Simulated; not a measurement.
# SiP₂H (doublet): trial inputs and their diagnosis at a displaced geometry (v1)

3 inputs are run for SiP₂H (doublet) as typed; the log has to tell whether the result can be used and what must change.

The runs use an electronic-structure code, Gaussian basis; the settings change from run to run.

## 1. The geometry

The geometry is a PBE0/def2-TZVP stationary point (not a proven minimum) with its atoms shifted at random (size 0.040 Å).

4 atoms, charge 0, spin multiplicity 2.

Atoms are counted from 1 here; the program's logs count them from 0.

Bond lengths: P1–Si2 2.110 Å, P1–H4 1.410 Å, Si2–P3 2.055 Å. Angles: Si2–P1–H4 86.8°, P1–Si2–P3 177.3°.

## 2. Input 1

The input, in.yaml:

```yaml
crystal:
  periodic: [false, false, false]
  atoms:
    - {symbol: P, position_ang: [0.002331, -0.412409, 1.568509]}
    - {symbol: Si, position_ang: [0.001533, -0.304139, -0.538226]}
    - {symbol: P, position_ang: [0.049460, -0.280338, -2.592814]}
    - {symbol: H, position_ang: [-0.053324, 0.996886, 1.562531]}
basis:
  gaussian: {orbitals: STO-3G}
magnetization: {spin_polarized: false, initial_magnetization: 1}
correlation: {method: sc_nevpt2, electrons: valence, active_space: {window: {electrons: 1, orbitals: 2}, states: [{multiplicity: 2, weights: [0.5, 1, 1]}]}}
accuracy: high
output: {forces: true}
```

The run is started by

```sh
> dft run in.yaml --threads 1 --pin off --events-out ev --progress --plain --max-ram 2393MiB
```

The log of the run:

```text
Functional definition: HF
  name "HF"
  cite "Fock, Z. Phys. 61, 126 (1930) doi:10.1007/BF01340294"
  parent pbe
  exchange = exact_x
  correlation = 0
498 factors; integrals over basis functions are off by at most 1.2e-8 eV
mean field evaluation 1: about -26115.8546 eV, gradient 2.3e1 eV
mean field evaluation 2: about -26115.8748 eV, gradient 2.3e1 eV
mean field evaluation 4: about -26118.3141 eV, gradient 3.2e0 eV
mean field evaluation 8: about -26118.4134 eV, gradient 7.6e-1 eV
mean field evaluation 16: about -26118.7353 eV, gradient 9.2e-5 eV
mean field evaluation 32: about -26114.9136 eV, gradient 8.8e0 eV
mean field evaluation 64: about -26118.3598 eV, gradient 2.0e0 eV
mean field evaluation 96: about -26118.3829 eV, gradient 1.8e-8 eV
mean field -26118.73529064 eV, -959.8458180165 hartree, gradient 1.0e-7 eV, S^2 0.750000; 10 other end points of the search recorded, 0 dependent functions left out
reference -26118.73529064 eV, -959.8458180165 hartree; 23, 22 occupied and 5, 6 virtual orbitals, 498 factors
Error: 3 states are sought, and the space of determinants holds 2 states of this symmetry and spin
```

Run time: 4.7 s. Hardware: 1 thread of Intel Xeon at 2.50GHz, shared host.

Diagnosis: The run stopped with an error. It says: «3 states are sought, and the space of determinants holds 2 states of this symmetry and spin». Cure: ask for fewer states or enlarge the space.

## 3. Input 2

The input, in.yaml:

```yaml
crystal:
  periodic: [false, false, false]
  atoms:
    - {symbol: P, position_ang: [0.002331, -0.412409, 1.568509]}
    - {symbol: Si, position_ang: [0.001533, -0.304139, -0.538226]}
    - {symbol: P, position_ang: [0.049460, -0.280338, -2.592814]}
    - {symbol: H, position_ang: [-0.053324, 0.996886, 1.562531]}
basis:
  gaussian: {orbitals: 6-31G}
magnetization: {spin_polarized: false, initial_magnetization: 1}
correlation: {method: fic_mrcisd_q, electrons: outside_noble_gas, active_space: {window: {electrons: 3, orbitals: 3}, places: [1, 2]}}
scf: {lower_state_search: off}
```

Same command.

The log of the run:

```text
Error: invalid value for `correlation.active_space`: name one of window, places and ras
```

It took 0.03 s on 1 thread of Intel Xeon at 2.50GHz, shared host.

**Diagnosis.** The run was refused. The active space is defined twice. Fix: keep one definition.

## 4. Input 3

The input, in.yaml:

```yaml
crystal:
  periodic: [false, false, false]
  atoms:
    - {symbol: P, position_ang: [0.002331, -0.412409, 1.568509]}
    - {symbol: Si, position_ang: [0.001533, -0.304139, -0.538226]}
    - {symbol: P, position_ang: [0.049460, -0.280338, -2.592814]}
    - {symbol: H, position_ang: [-0.053324, 0.996886, 1.562531]}
basis:
  gaussian: {orbitals: STO-3G}
magnetization: {spin_polarized: false, initial_magnetization: 1}
correlation: {method: sc_nevpt2, electrons: outside_noble_gas, active_space: {window: {electrons: 3, orbitals: 3}, places: [1, 2]}}
```

Launched as before.

The log of the run:

```text
Error: invalid value for `correlation.active_space`: name one of window, places and ras
```

It took 0.03 s on 1 thread of Intel Xeon at 2.50GHz, shared host.

**Diagnosis.** The run was refused. The active space is defined twice. Fix: keep one definition.

## 5. Summary

```tsv
input	level	ended	cause	time
1	NEVPT2(1,2)/STO-3G	stopped by an error	3 states are sought, and the space of determinants holds 2 states of this symmetry and spin	4.7 s
2	MRCISD+Q(3,3)/6-31G	refused	the active space is defined twice	0.03 s
3	NEVPT2(3,3)/STO-3G	refused	the active space is defined twice	0.03 s
```

1 stopped by an error, 2 refused.
